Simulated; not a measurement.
# NS (doublet): r2SCAN, PBE0, B3LYP over a scan of the distance N1–S2, cc-pVDZ, part 3 of 3

Gaussian basis; cc-pVDZ, all electrons in the functionals. The steps go on from the part before.

## (29) B3LYP, 2.003 Å

The input, in.yaml:

```yaml
crystal:
  periodic: [false, false, false]
  atoms:
    - {symbol: N, position_ang: [0.000000, 0.000000, 0.000000]}
    - {symbol: S, position_ang: [0.000000, 0.000000, 2.003000]}
basis:
  gaussian: {orbitals: cc-pVDZ}
magnetization: {spin_polarized: true, initial_magnetization: 1}
hamiltonian: {xc: {name: B3LYP}}
```

Launch:

```bash
> dft run in.yaml --threads 1 --pin off --events-out ev --progress --plain --max-ram 2393MiB
```

Log, cut to the lines that bear on the results:

```text
Functional definition: B3LYP
  name "B3LYP"
  cite "Stephens, Devlin, Chabalowski & Frisch, J. Phys. Chem. 98, 11623 (1994) doi:10.1021/j100096a001"
  cite "Becke, Phys. Rev. A 38, 3098 (1988) doi:10.1103/PhysRevA.38.3098"
  cite "Lee, Yang & Parr, Phys. Rev. B 37, 785 (1988) doi:10.1103/PhysRevB.37.785"
  cite "Vosko, Wilk & Nusair, Can. J. Phys. 58, 1200 (1980) doi:10.1139/p80-159"
[...]
330 factors; integrals over basis functions are off by at most 1.2e-3 eV
[...]
mean field -12321.24463529 eV, -452.7973887074 hartree, gradient 8.0e-5 eV, S^2 1.450076; 3 other end points of the search recorded, 0 dependent functions left out
reference -12321.24477441 eV, -452.7973938199 hartree; 12, 11 occupied and 20, 21 virtual orbitals, 330 factors
Total energy: -12321.24477441 eV, -452.7973938199 hartree
```

It took 1.3 s on 1 thread of Intel Xeon Platinum 8488C, shared host.

From the report: ⟨S²⟩ of the determinant 1.450 (pure doublet: 0.75). The determinant is far from a pure spin state, so its energy mixes those of several spin states (harmless only where they are near-degenerate, as at dissociation).

From 1.486 Å: +2.233 eV.

## (30) B3LYP, 2.400 Å

in.yaml, as its differences from that of step 29:

```diff
@@ -4,3 +4,3 @@
     - {symbol: N, position_ang: [0.000000, 0.000000, 0.000000]}
-    - {symbol: S, position_ang: [0.000000, 0.000000, 2.003000]}
+    - {symbol: S, position_ang: [0.000000, 0.000000, 2.400000]}
 basis:
```

Launched as before.

Log, cut to the lines that bear on the results:

```text
Functional definition: B3LYP
  name "B3LYP"
  cite "Stephens, Devlin, Chabalowski & Frisch, J. Phys. Chem. 98, 11623 (1994) doi:10.1021/j100096a001"
  cite "Becke, Phys. Rev. A 38, 3098 (1988) doi:10.1103/PhysRevA.38.3098"
  cite "Lee, Yang & Parr, Phys. Rev. B 37, 785 (1988) doi:10.1103/PhysRevB.37.785"
  cite "Vosko, Wilk & Nusair, Can. J. Phys. 58, 1200 (1980) doi:10.1139/p80-159"
[...]
330 factors; integrals over basis functions are off by at most 7.0e-4 eV
[...]
mean field -12319.82553647 eV, -452.7452377874 hartree, gradient 3.6e-5 eV, S^2 2.065446; 2 other end points of the search recorded, 0 dependent functions left out
reference -12319.82568161 eV, -452.7452431215 hartree; 12, 11 occupied and 20, 21 virtual orbitals, 330 factors
Total energy: -12319.82568161 eV, -452.7452431215 hartree
```

It took 0.9 s on 1 thread of Intel Xeon Platinum 8488C, shared host.

From the report: ⟨S²⟩ of the determinant 2.065 (pure doublet: 0.75). The determinant is far from a pure spin state, so its energy mixes those of several spin states (harmless only where they are near-degenerate, as at dissociation).

From 1.486 Å: +3.652 eV.

## (31) B3LYP, 2.698 Å

in.yaml, as its differences from that of step 30:

```diff
@@ -4,3 +4,3 @@
     - {symbol: N, position_ang: [0.000000, 0.000000, 0.000000]}
-    - {symbol: S, position_ang: [0.000000, 0.000000, 2.400000]}
+    - {symbol: S, position_ang: [0.000000, 0.000000, 2.698000]}
 basis:
```

Launched as before.

Log, cut to the lines that bear on the results:

```text
Functional definition: B3LYP
  name "B3LYP"
  cite "Stephens, Devlin, Chabalowski & Frisch, J. Phys. Chem. 98, 11623 (1994) doi:10.1021/j100096a001"
  cite "Becke, Phys. Rev. A 38, 3098 (1988) doi:10.1103/PhysRevA.38.3098"
  cite "Lee, Yang & Parr, Phys. Rev. B 37, 785 (1988) doi:10.1103/PhysRevB.37.785"
  cite "Vosko, Wilk & Nusair, Can. J. Phys. 58, 1200 (1980) doi:10.1139/p80-159"
[...]
332 factors; integrals over basis functions are off by at most 4.4e-4 eV
[...]
mean field -12319.36971970 eV, -452.7284868304 hartree, gradient 7.8e-6 eV, S^2 2.437953; 2 other end points of the search recorded, 0 dependent functions left out
reference -12319.36987072 eV, -452.7284923801 hartree; 12, 11 occupied and 20, 21 virtual orbitals, 332 factors
Total energy: -12319.36987072 eV, -452.7284923801 hartree
```

It took 0.96 s on 1 thread of Intel Xeon Platinum 8488C, shared host.

From the report: ⟨S²⟩ of the determinant 2.438 (pure doublet: 0.75). The determinant is far from a pure spin state, so its energy mixes those of several spin states (harmless only where they are near-degenerate, as at dissociation).

From 1.486 Å: +4.108 eV.

## (32) B3LYP, 3.312 Å

in.yaml, as its differences from that of step 31:

```diff
@@ -4,3 +4,3 @@
     - {symbol: N, position_ang: [0.000000, 0.000000, 0.000000]}
-    - {symbol: S, position_ang: [0.000000, 0.000000, 2.698000]}
+    - {symbol: S, position_ang: [0.000000, 0.000000, 3.312000]}
 basis:
```

Launched as before.

Log, cut to the lines that bear on the results:

```text
Functional definition: B3LYP
  name "B3LYP"
  cite "Stephens, Devlin, Chabalowski & Frisch, J. Phys. Chem. 98, 11623 (1994) doi:10.1021/j100096a001"
  cite "Becke, Phys. Rev. A 38, 3098 (1988) doi:10.1103/PhysRevA.38.3098"
  cite "Lee, Yang & Parr, Phys. Rev. B 37, 785 (1988) doi:10.1103/PhysRevB.37.785"
  cite "Vosko, Wilk & Nusair, Can. J. Phys. 58, 1200 (1980) doi:10.1139/p80-159"
[...]
333 factors; integrals over basis functions are off by at most 1.2e-4 eV
[...]
mean field -12319.06733554 eV, -452.7173744174 hartree, gradient 2.3e-6 eV, S^2 2.699223; 2 other end points of the search recorded, 0 dependent functions left out
reference -12319.06748857 eV, -452.7173800410 hartree; 12, 11 occupied and 20, 21 virtual orbitals, 333 factors
Total energy: -12319.06748857 eV, -452.7173800410 hartree
```

Wall time 0.94 s (1 thread of Intel Xeon Platinum 8488C, shared host).

From the report: ⟨S²⟩ of the determinant 2.699 (pure doublet: 0.75). The determinant is far from a pure spin state, so its energy mixes those of several spin states (harmless only where they are near-degenerate, as at dissociation).

From 1.486 Å: +4.410 eV.

## (33) B3LYP, 4.027 Å

in.yaml, as its differences from that of step 32:

```diff
@@ -4,3 +4,3 @@
     - {symbol: N, position_ang: [0.000000, 0.000000, 0.000000]}
-    - {symbol: S, position_ang: [0.000000, 0.000000, 3.312000]}
+    - {symbol: S, position_ang: [0.000000, 0.000000, 4.027000]}
 basis:
```

Same command.

Log, cut to the lines that bear on the results:

```text
Functional definition: B3LYP
  name "B3LYP"
  cite "Stephens, Devlin, Chabalowski & Frisch, J. Phys. Chem. 98, 11623 (1994) doi:10.1021/j100096a001"
  cite "Becke, Phys. Rev. A 38, 3098 (1988) doi:10.1103/PhysRevA.38.3098"
  cite "Lee, Yang & Parr, Phys. Rev. B 37, 785 (1988) doi:10.1103/PhysRevB.37.785"
  cite "Vosko, Wilk & Nusair, Can. J. Phys. 58, 1200 (1980) doi:10.1139/p80-159"
[...]
329 factors; integrals over basis functions are off by at most 1.6e-4 eV
[...]
mean field -12318.99506109 eV, -452.7147183802 hartree, gradient 4.4e-6 eV, S^2 2.748097; 1 other end points of the search recorded, 0 dependent functions left out
reference -12318.99522449 eV, -452.7147243853 hartree; 12, 11 occupied and 20, 21 virtual orbitals, 329 factors
Total energy: -12318.99522449 eV, -452.7147243853 hartree
```

It took 0.87 s on 1 thread of Intel Xeon Platinum 8488C, shared host.

From the report: ⟨S²⟩ of the determinant 2.748 (pure doublet: 0.75). The determinant is far from a pure spin state, so its energy mixes those of several spin states (harmless only where they are near-degenerate, as at dissociation).

From 1.486 Å: +4.483 eV.

## (34) B3LYP, 5.166 Å

in.yaml, as its differences from that of step 33:

```diff
@@ -4,3 +4,3 @@
     - {symbol: N, position_ang: [0.000000, 0.000000, 0.000000]}
-    - {symbol: S, position_ang: [0.000000, 0.000000, 4.027000]}
+    - {symbol: S, position_ang: [0.000000, 0.000000, 5.166000]}
 basis:
```

Same command.

Log, cut to the lines that bear on the results:

```text
Functional definition: B3LYP
  name "B3LYP"
  cite "Stephens, Devlin, Chabalowski & Frisch, J. Phys. Chem. 98, 11623 (1994) doi:10.1021/j100096a001"
  cite "Becke, Phys. Rev. A 38, 3098 (1988) doi:10.1103/PhysRevA.38.3098"
  cite "Lee, Yang & Parr, Phys. Rev. B 37, 785 (1988) doi:10.1103/PhysRevB.37.785"
  cite "Vosko, Wilk & Nusair, Can. J. Phys. 58, 1200 (1980) doi:10.1139/p80-159"
[...]
328 factors; integrals over basis functions are off by at most 1.2e-4 eV
[...]
mean field -12318.98135159 eV, -452.7142145653 hartree, gradient 7.0e-6 eV, S^2 2.754094; 1 other end points of the search recorded, 0 dependent functions left out
reference -12318.98153810 eV, -452.7142214197 hartree; 12, 11 occupied and 20, 21 virtual orbitals, 328 factors
Total energy: -12318.98153810 eV, -452.7142214197 hartree
```

Wall time 0.84 s (1 thread of Intel Xeon Platinum 8488C, shared host).

From the report: ⟨S²⟩ of the determinant 2.754 (pure doublet: 0.75). The determinant is far from a pure spin state, so its energy mixes those of several spin states (harmless only where they are near-degenerate, as at dissociation).

From 1.486 Å: +4.496 eV.

## (35) The comparison

The yardstick is UCCSDT(Q), where the cluster series has nearly closed. It comes from earlier runs at the same points. Energies in eV, counted from 1.486 Å; blanks weren't run or aren't comparable.

```csv
level,1.173 Å,1.321 Å,1.486 Å,1.649 Å,1.831 Å,2.003 Å,2.400 Å,2.698 Å,3.312 Å,4.027 Å,5.166 Å
UCCSDT(Q),7.200,1.763,0.000,,,,,,,,3.687
r2SCAN,6.910,1.621,0.000,0.286,1.290,2.189,3.594,4.042,4.336,4.410,4.425
PBE0,6.744,1.531,0.000,0.377,1.411,2.315,3.683,4.077,4.328,4.389,4.402
B3LYP,6.816,1.590,0.000,0.299,1.319,2.233,3.652,4.108,4.410,4.483,4.496
```

Largest miss and mean time a point (UCCSDT(Q) took 11 s a point; shared hosts):

```csv
level,largest miss (eV),where,time a point
r2SCAN,+0.738,5.166 Å,3.8 s
PBE0,+0.715,5.166 Å,1.2 s
B3LYP,+0.809,5.166 Å,0.88 s
```

## (36) Results

What follows sums up all 3 parts.

| quantity | value |
| --- | --- |
| span of the UCCSDT(Q) curve (points where it is known) | 7.200 eV |
| largest miss, r2SCAN | +0.738 eV (5.166 Å) |
| largest miss, PBE0 | +0.715 eV (5.166 Å) |
| largest miss, B3LYP | +0.809 eV (5.166 Å) |

In words: Misses are known at 3 of 10 points at best, and only functionals with that many are ranked. Of the functionals, PBE0 keep the smallest largest miss at the points compared (at most 0.715 eV) and B3LYP strays most (0.809 eV, at 5.166 Å). r2SCAN, PBE0, B3LYP clearly break the spin symmetry at some points (⟨S²⟩ up to 2.01 above the pure value), so energy there is bought with a mixed spin. Functionals and the yardstick converge differently with the basis, so part of each miss in cc-pVDZ is the basis.
